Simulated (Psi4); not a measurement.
# A workflow on HCl (SMILES Cl)

Aim: a geometry optimisation (B3LYP/6-31G**), then vibrational wavenumbers, then a single-point energy (CCSD(T)/def2-TZVP) of HCl. 

Program for the calculation: Psi4 1.11.

**Measured values to compare with.**

NIST CCCBDB quotes, for the gas: dipole moment 1.08 D.

How close the calculation comes is told below.

### 1 The system as given

HCl has 2 atoms, charge 0, and is taken as a singlet. As SMILES, `Cl`. All atoms were displaced at random from a relaxed shape. The run starts from this shape.

Bond lengths: Cl1–H2 1.287 Å.

### 2 A geometry optimisation at B3LYP/6-31G(d,p) (density fitting, Cartesian functions) (run 1)

The input, clh.xyz:

```xyz
2
ClH
Cl     0.522459    -0.278908     0.273381
H     -0.555150     0.115489    -0.308390
```

The input, job.py:

```python
import psi4

psi4.set_memory('1600 MB')
psi4.set_num_threads(1)
psi4.set_output_file('clh.out', False)

with open('clh.xyz') as f:
    atoms = ''.join(f.readlines()[2:])
molecule = psi4.geometry('0 1\n' + atoms + '')

psi4.set_options({
    'basis': '6-31G**',
    'geom_maxiter': 60,
})

result = psi4.optimize("b3lyp")
print(f'total energy {result:.8f} hartree = {result * 27.211386:.5f} eV')
print(molecule.to_string(dtype='xyz', units='Angstrom'))
```

Launch:

```bash
python job.py
```

clh.out:

```text
[...]
  Running in c2v symmetry.
[...]
  Nuclear repulsion =    6.992276033354682
[...]
  Multiplicity = 1
[...]
  Nalpha       = 9
  Nbeta        = 9
[...]
    Number of basis functions: 24
[...]
   @DF-RKS iter   1:  -460.77690461119994   -6.82973e-02   1.35482e-02 ADIIS/DIIS
[...]
   @DF-RKS iter   8:  -460.80078535595686    4.54747e-13   3.43223e-09 DIIS
[...]
    Orbital Energies [Eh]
    ---------------------
    Doubly Occupied:
       1A1  -101.557879     2A1    -9.474378     3A1    -7.238482
       1B2    -7.228370     1B1    -7.228370     4A1    -0.847643
       5A1    -0.474262     2B2    -0.331609     2B1    -0.331609
[...]
  @DF-RKS Final Energy:  -460.80078535595686
   => Energetics <=
    Nuclear Repulsion Energy =              6.9922760333546821
    One-Electron Energy =                -649.7928321332080941
    Two-Electron Energy =                 205.0325168105798355
    DFT Exchange-Correlation Energy =     -23.0327460666832415
    Empirical Dispersion Energy =           0.0000000000000000
    VV10 Nonlocal Energy =                  0.0000000000000000
    Total Energy =                       -460.8007853559568048
[...]
 Multipole Moments:
 ------------------------------------------------------------------------------------
     Multipole            Electronic (a.u.)      Nuclear  (a.u.)        Total (a.u.)
 ------------------------------------------------------------------------------------
 L = 1.  Multiply by 2.5417464519 to convert [e a0] to [Debye]
 Dipole X            :          0.0000000           -0.0000000           -0.0000000
 Dipole Y            :          0.0000000            0.0000000            0.0000000
 Dipole Z            :          0.6411781           -1.2053205           -0.5641424
 Magnitude           :                                                    0.5641424
[...]
  -Total Gradient:
     Atom            X                  Y                   Z
    ------   -----------------  -----------------  -----------------
       1        0.000000000000     0.000000000000     0.000258068651
       2        0.000000000000     0.000000000000    -0.000256970044
[...]
    Final optimized geometry and variables:
    Molecular point group: c2v
    Full point group: C_inf_v
    Geometry (in Angstrom), charge = 0, multiplicity = 1:
    CL          -0.000000000000    -0.000000000000     0.036040895643
    H            0.000000000000     0.000000000000    -1.250523384496
```

Standard output:

```text
Optimizer: Optimization complete!
total energy -460.80078536 hartree = -12539.02804 eV
2
0 1 ClH
Cl                    0.000000000000     0.000000000000     0.036040895643
H                     0.000000000000     0.000000000000    -1.250523384496
```

Run time: 1.9 s. Hardware: 1 thread of Intel Xeon 6975P-C (Granite Rapids), shared host; peak memory 0.24 GiB.

### 3 Vibrational wavenumbers at B3LYP/6-31G(d,p) (density fitting, Cartesian functions) (run 2)

The input, clh.dat:

```
memory 1600 MB

molecule {
  0 1
  Cl     0.522459    -0.278908     0.273381
  H     -0.555150     0.115489    -0.308390
  symmetry c1
}

set basis 6-31G**
set t 600.0
set rotational_symmetry_number 1

result, w = freq('b3lyp', return_wfn=True)
```

Launch:

```bash
psi4 -i clh.dat -o clh.out -n 1
```

clh.out:

```text
[...]
  Running in c1 symmetry.
[...]
  Nuclear repulsion =    6.992276033354682
[...]
  Multiplicity = 1
[...]
  Nalpha       = 9
  Nbeta        = 9
[...]
    Number of basis functions: 24
[...]
   @DF-RKS iter   1:  -460.77690461126787   -6.82973e-02   8.37301e-03 DIIS/ADIIS
[...]
   @DF-RKS iter   8:  -460.80077995408186   -3.41061e-13   2.15872e-09 DIIS
[...]
    Orbital Energies [Eh]
    ---------------------
    Doubly Occupied:
       1A   -101.557994     2A     -9.474429     3A     -7.238544
       4A     -7.228423     5A     -7.228423     6A     -0.847220
       7A     -0.473934     8A     -0.331546     9A     -0.331546
[...]
  @DF-RKS Final Energy:  -460.80077995408186
   => Energetics <=
    Nuclear Repulsion Energy =              6.9777771682439234
    One-Electron Energy =                -649.7654080517315833
    Two-Electron Energy =                 205.0188721635029196
    DFT Exchange-Correlation Energy =     -23.0320212340971437
    Empirical Dispersion Energy =           0.0000000000000000
    VV10 Nonlocal Energy =                  0.0000000000000000
    Total Energy =                       -460.8007799540818610
[...]
 Multipole Moments:
 ------------------------------------------------------------------------------------
     Multipole            Electronic (a.u.)      Nuclear  (a.u.)        Total (a.u.)
 ------------------------------------------------------------------------------------
 L = 1.  Multiply by 2.5417464519 to convert [e a0] to [Debye]
 Dipole X            :         -0.0000000            0.0000000           -0.0000000
 Dipole Y            :         -0.0000000           -0.0000000           -0.0000000
 Dipole Z            :          0.6430037           -1.2078250           -0.5648213
 Magnitude           :                                                    0.5648213
[...]
  -Total Gradient:
     Atom            X                  Y                   Z
    ------   -----------------  -----------------  -----------------
       1       -0.000000000000    -0.000000000000     0.001879209840
       2       -0.000000000000     0.000000000000    -0.001878097459
[...]
  ==> Harmonic Vibrational Analysis <==
[...]
  Freq [cm^-1]                2953.2083
[...]
  IR activ [km/mol]            18.0130
[...]
  Total E_0, Enthalpy at 0 [K]                                                         -460.79405745 [Eh]
[...]
  Total H, Enthalpy at  600.00 [K]                                                     -460.78739583 [Eh]
[...]
  Total G, Gibbs energy at  600.00 [K]                                                 -460.83470840 [Eh]
[...]
```

It took 6 s on 1 thread of Intel Xeon 6975P-C (Granite Rapids), shared host; peak memory 0.25 GiB.

### 4 A single-point energy at CCSD(T)/def2-TZVP (run 3)

The input, input.in:

```
memory 1600 MB

molecule {
  0 1
  Cl     0.522459    -0.278908     0.273381
  H     -0.555150     0.115489    -0.308390
  symmetry c1
}

set {
  basis def2-TZVP
  scf_type pk
  num_frozen_docc 5
}

result, w = energy('ccsd(t)', return_wfn=True)
print_variables()
```

Launch:

```bash
psi4 input.in input.out -n 1
```

input.out:

```text
[...]
  Running in c1 symmetry.
[...]
  Nuclear repulsion =    6.992276033354682
[...]
  Multiplicity = 1
[...]
  Nalpha       = 9
  Nbeta        = 9
[...]
    Number of basis functions: 43
[...]
   @RHF iter   1:  -460.07589385244074   -1.66935e-01   4.79194e-03 DIIS/ADIIS
[...]
   @RHF iter  10:  -460.09787873293646    2.27374e-13   1.19346e-09 DIIS
[...]
    Orbital Energies [Eh]
    ---------------------
    Doubly Occupied:
       1A   -104.844917     2A    -10.572757     3A     -8.039889
       4A     -8.038107     5A     -8.038107     6A     -1.113276
       7A     -0.622131     8A     -0.474737     9A     -0.474737
[...]
  @RHF Final Energy:  -460.09787873293646
   => Energetics <=
    Nuclear Repulsion Energy =              6.9922760333546821
    One-Electron Energy =                -649.7429928173099825
    Two-Electron Energy =                 182.6528380510188754
    Total Energy =                       -460.0978787329364650
[...]
 Multipole Moments:
 ------------------------------------------------------------------------------------
     Multipole            Electronic (a.u.)      Nuclear  (a.u.)        Total (a.u.)
 ------------------------------------------------------------------------------------
 L = 1.  Multiply by 2.5417464519 to convert [e a0] to [Debye]
 Dipole X            :         -0.0000000            0.0000000           -0.0000000
 Dipole Y            :         -0.0000000           -0.0000000           -0.0000000
 Dipole Z            :          0.6902232           -1.2053205           -0.5150974
 Magnitude           :                                                    0.5150974
[...]
      * MP2 total energy                      = -460.294440084527480
[...]
      * CCSD total energy                     = -460.316144957184463
[...]
      * CCSD(T) total energy                  = -460.323672241357372
[...]
```

Wall time 3.3 s (1 thread of Intel Xeon 6975P-C (Granite Rapids), shared host); peak memory 0.22 GiB.

### 5 Summary of results

```
                                                                    quantity             value
                               run 1, B3LYP/6-31G**: total energy at the end     -460.80079 Eh
                                         run 1, B3LYP/6-31G**: dipole moment            1.43 D
                                           run 1, B3LYP/6-31G**: HOMO energy          -9.02 eV
                                           run 1, B3LYP/6-31G**: LUMO energy           0.37 eV
                                         run 1, B3LYP/6-31G**: HOMO–LUMO gap           9.39 eV
                                           run 1, B3LYP/6-31G**: bond length           1.287 Å
                                   run 2, B3LYP/6-31G**: harmonic wavenumber         2953 cm⁻¹
                                     run 2, B3LYP/6-31G**: zero-point energy       17.7 kJ/mol
run 2, B3LYP/6-31G**: ideal-gas entropy at 600 K (symmetry number 1 as used)  49.5 cal/(mol K)
                                      run 3, CCSD(T)/def2-TZVP: total energy     -460.32367 Eh
               run 3, CCSD(T)/def2-TZVP: HOMO energy (Hartree–Fock orbitals)         -12.92 eV
               run 3, CCSD(T)/def2-TZVP: LUMO energy (Hartree–Fock orbitals)           3.43 eV
             run 3, CCSD(T)/def2-TZVP: HOMO–LUMO gap (Hartree–Fock orbitals)          16.35 eV
       run 3, CCSD(T)/def2-TZVP: correlation energy (5 core orbitals frozen)        -225.8 mEh
                                    run 3, CCSD(T)/def2-TZVP: (T) correction         -7.53 mEh
                                     run 3, CCSD(T)/def2-TZVP: T1 diagnostic             0.006
```

**Reading.** The one mode is real, so the shape is a minimum at this level. At B3LYP/6-31G**: The measured dipole moment is 1.08 D (NIST CCCBDB); the computed value is 0.35 D (33 %) too high. The triples (run 3, CCSD(T)/def2-TZVP) make up 3.3 % of the correlation energy.
